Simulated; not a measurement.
In the unnamed program at the r²SCAN level (PAW), CdCl2 in the trigonal phase (R-3m; Cd on 3a, Cl on 6c) relaxes to a = 3.860 Å, c = 18.239 Å. Cd has 6 nearest neighbours from 2.65 Å (octahedral); Cl has 3 nearest neighbours from 2.65 Å (trigonal pyramidal). Its formation energy from the elements is -1.31 eV/atom, with no fitted shifts.

The Kohn–Sham gap is 4.23 eV (indirect). The valence maximum lies at F and the conduction minimum at Γ.

Measured, for comparison: gap (eV) 5.70 [compiled measured gap; temperature not stated; as given in Manish Kothakonda, Aaron D. Kaplan, Eric B. Isaacs et al., ACS Materials Au (2022), arXiv:2208.02841] against 4.23 (no spin–orbit coupling). The calculation is for a static lattice.

The first step of the workflow began from a Materials Project structure, measured or hypothetical; the Crystallography Open Database files this formula in space group No. 166, but the cells were not matched. Its standing as an ambient phase is unchecked. The cell was relaxed with r²SCAN under the symmetry of its start; its stability against distortions is not shown here. A crystal of weakly bound layers computed without a dispersion correction: the cell and the soft elastic constants depend strongly on that. The references are the lowest solids computed at this level, not always the standard phases (solids in place of the gases). Spin–orbit coupling is left out wherever it is not named.

Potentials: the later of the program's two PAW sets.
